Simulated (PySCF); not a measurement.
C2H5O2, charge +1, singlet, at the geometry of the source list; PySCF with R2SCAN/def2-SVP.

The PySCF input:
```python
from pyscf import gto, scf, dft

mol = gto.M(
    atom='''
C    -0.07943100    0.61048000   -0.06917100
O     0.08695300    1.81600400   -0.06917100
O    -1.31588000    0.04088400   -0.06917100
H    -1.94707700    0.78950200   -0.06917100
C     0.99434500   -0.43682800   -0.06917100
H     1.96875800    0.04778500   -0.06917100
H     0.88923000   -1.07243300    0.81257600
H     0.88923000   -1.07243300   -0.95091800
H    -1.48613000   -0.72296300    0.55336600
''',
    basis='def2-svp',
    charge=1,
    verbose=4,
)

mf = dft.RKS(mol)
mf.xc = 'r2scan'
mf.grids.radi_method = dft.radi.gauss_chebyshev
mf.kernel()
mf.analyze()
```

What the program printed (banner, timings and long lists left out):

```
PySCF version 2.14.0

[INPUT] verbose = 4
[INPUT] num. atoms = 9
[INPUT] num. electrons = 32
[INPUT] charge = 1
[INPUT] spin (= nelec alpha-beta = 2S) = 0
[INPUT] symmetry False subgroup None
[INPUT] Mole.unit = angstrom
[INPUT] Symbol           X                Y                Z      unit          X                Y                Z       unit  Magmom
[INPUT]  1 C     -0.079431000000   0.610480000000  -0.069171000000 AA   -0.150102835800   1.153640004524  -0.130714245762 Bohr   0.0
[INPUT]  2 O      0.086953000000   1.816004000000  -0.069171000000 AA    0.164317355709   3.431750201115  -0.130714245762 Bohr   0.0
[INPUT]  3 O     -1.315880000000   0.040884000000  -0.069171000000 AA   -2.486652812793   0.077259562877  -0.130714245762 Bohr   0.0
[INPUT]  4 H     -1.947077000000   0.789502000000  -0.069171000000 AA   -3.679442273440   1.491942554796  -0.130714245762 Bohr   0.0
[INPUT]  5 C      0.994345000000  -0.436828000000  -0.069171000000 AA    1.879039723331  -0.825485283542  -0.130714245762 Bohr   0.0
[INPUT]  6 H      1.968758000000   0.047785000000  -0.069171000000 AA    3.720413425546   0.090300562862  -0.130714245762 Bohr   0.0
[INPUT]  7 H      0.889230000000  -1.072433000000   0.812576000000 AA    1.680401161747  -2.026604656946   1.535546095395 Bohr   0.0
[INPUT]  8 H      0.889230000000  -1.072433000000  -0.950918000000 AA    1.680401161747  -2.026604656946  -1.796974586919 Bohr   0.0
[INPUT]  9 H     -1.486130000000  -0.722963000000   0.553366000000 AA   -2.808378685500  -1.366202068194   1.045710186646 Bohr   0.0

nuclear repulsion = 129.972261598038
number of shells = 39
number of NR pGTOs = 131
number of NR cGTOs = 81
basis = def2-svp
ecp = {}

******** <class 'pyscf.dft.rks.RKS'> ********
method = RKS
initial guess = minao
damping factor = 0
level_shift factor = 0
DIIS = <class 'pyscf.scf.diis.CDIIS'>
diis_start_cycle = 1
diis_space = 8
diis_damp = 0
SCF conv_tol = 1e-09
SCF conv_tol_grad = None
SCF max_cycles = 50
direct_scf = True
direct_scf_tol = 1e-13
XC library pyscf.dft.libxc version 7.1.2
    S. Lehtola, C. Steigemann, M. J. T. Oliveira, and M. A. L. Marques,  SoftwareX 7, 1–5 (2018)
XC functionals = r2scan
    J. W. Furness, A. D. Kaplan, J. Ning, J. P. Perdew, and J. Sun,  J. Phys. Chem. Lett. 11, 8208–8215 (2020)
    J. W. Furness, A. D. Kaplan, J. Ning, J. P. Perdew, and J. Sun,  J. Phys. Chem. Lett. 11, 9248–9248 (2020)
    J. W. Furness, A. D. Kaplan, J. Ning, J. P. Perdew, and J. Sun,  J. Phys. Chem. Lett. 11, 8208–8215 (2020)
    J. W. Furness, A. D. Kaplan, J. Ning, J. P. Perdew, and J. Sun,  J. Phys. Chem. Lett. 11, 9248–9248 (2020)
radial grids: Gauss-Chebyshev [JCP 108, 3226 (1998); DOI:10.1063/1.475719) radial grids
becke partition: Becke, JCP 88, 2547 (1988); DOI:10.1063/1.454033
pruning grids: <function nwchem_prune>
grids dens level: 3
symmetrized grids: False
atomic radii adjust function: <function treutler_atomic_radii_adjust>
small_rho_cutoff = 0
Set gradient conv threshold to 3.16228e-05
Initial guess from minao.
tot grids = 103248
init E= -229.816767407252
  HOMO = -0.382648274227824  LUMO = -0.0937704517036742  gap/eV = 7.86077
cycle= 1 E= -228.859791378496  delta_E= 0.957  |g|= 0.909  |ddm|= 2.97
  HOMO = -0.354080891681803  LUMO = -0.262828881331498  gap/eV = 2.48309
cycle= 2 E= -227.459549364929  delta_E=  1.4  |g|= 2.62  |ddm|= 3.19
  HOMO = -0.506423167724103  LUMO = -0.291704992960969  gap/eV = 5.84278
cycle= 3 E= -229.020943500512  delta_E= -1.56  |g|= 0.32  |ddm|= 2.64
  HOMO = -0.492109302775607  LUMO = -0.28413428642722  gap/eV = 5.65929
cycle= 4 E= -229.038063460781  delta_E= -0.0171  |g|= 0.149  |ddm|= 0.333
  HOMO = -0.492932427906729  LUMO = -0.286513579518277  gap/eV = 5.61694
cycle= 5 E= -229.042141985551  delta_E= -0.00408  |g|= 0.0234  |ddm|= 0.0894
  HOMO = -0.49357848974322  LUMO = -0.286525391273019  gap/eV = 5.63420
cycle= 6 E= -229.042257748011  delta_E= -0.000116  |g|= 0.00827  |ddm|= 0.0253
  HOMO = -0.493686580868274  LUMO = -0.286280195061341  gap/eV = 5.64382
cycle= 7 E= -229.042272775038  delta_E= -1.5e-05  |g|= 0.00125  |ddm|= 0.00661
  HOMO = -0.493860972750206  LUMO = -0.286403745843582  gap/eV = 5.64520
cycle= 8 E= -229.042273107677  delta_E= -3.33e-07  |g|= 0.000247  |ddm|= 0.00135
  HOMO = -0.493812755637996  LUMO = -0.286351604195403  gap/eV = 5.64531
cycle= 9 E= -229.042273119898  delta_E= -1.22e-08  |g|= 7.38e-05  |ddm|= 0.000266
  HOMO = -0.493826558814266  LUMO = -0.286363780989731  gap/eV = 5.64535
cycle= 10 E= -229.04227312126  delta_E= -1.36e-09  |g|= 9.89e-06  |ddm|= 9.3e-05
  HOMO = -0.493824999085485  LUMO = -0.286362501001397  gap/eV = 5.64534
cycle= 11 E= -229.042273121284  delta_E= -2.42e-11  |g|= 1.97e-06  |ddm|= 1.33e-05
  HOMO = -0.493825469736546  LUMO = -0.286362678721555  gap/eV = 5.64535
Extra cycle  E= -229.042273121283  delta_E= 1.25e-12  |g|= 3.8e-06  |ddm|= 5.77e-06
converged SCF energy = -229.042273121283
**** SCF Summaries ****
Total Energy =                        -229.042273121282960
Nuclear Repulsion Energy =             129.972261598038017
One-electron Energy =                 -560.837390702960420
Two-electron Energy =                  201.822855983639442
Two-electron Coulomb Energy =          231.250732588097719
DFT Exchange-Correlation Energy =      -29.427876604458284
HOMO-LUMO gap [eV] =                     5.645350091095492
**** MO energy ****
MO #1   energy= -19.3901414851301  occ= 2
MO #2   energy= -19.2083975749345  occ= 2
MO #3   energy= -10.4379449374068  occ= 2
MO #4   energy= -10.2684690151551  occ= 2
MO #5   energy= -1.42043763140852  occ= 2
MO #6   energy= -1.23754963235115  occ= 2
MO #7   energy= -0.973223568960695 occ= 2
MO #8   energy= -0.927867542073884 occ= 2
MO #9   energy= -0.866412301158546 occ= 2
MO #10  energy= -0.740182462412454 occ= 2
MO #11  energy= -0.682561062382054 occ= 2
MO #12  energy= -0.627979605921725 occ= 2
MO #13  energy= -0.61216985786648  occ= 2
MO #14  energy= -0.587435386700352 occ= 2
MO #15  energy= -0.558903685825989 occ= 2
MO #16  energy= -0.493825469736546 occ= 2
MO #17  energy= -0.286362678721555 occ= 0
MO #18  energy= -0.233540103385881 occ= 0
MO #19  energy= -0.164999022648482 occ= 0
MO #20  energy= -0.0805921917117871 occ= 0
MO #21  energy= -0.0708813230196683 occ= 0
MO #22  energy= -0.0412520736857469 occ= 0
MO #23  energy= -0.0360439386316438 occ= 0
MO #24  energy= 0.0327956657324449 occ= 0
 ** Mulliken pop on meta-lowdin orthogonal AOs  **
 ** Mulliken pop  **
 ** Mulliken atomic charges  **
charge of    0C =      0.50888
charge of    1O =     -0.28776
charge of    2O =     -0.22785
charge of    3H =      0.42532
charge of    4C =     -0.34953
charge of    5H =      0.18165
charge of    6H =      0.14887
charge of    7H =      0.16505
charge of    8H =      0.43537

WARN: System has nonzero charge 1; the dipole moment is origin-dependent.
Location of origin: [0. 0. 0.]

Dipole moment(X, Y, Z, Debye): -4.69492, -1.86942,  0.97411
```
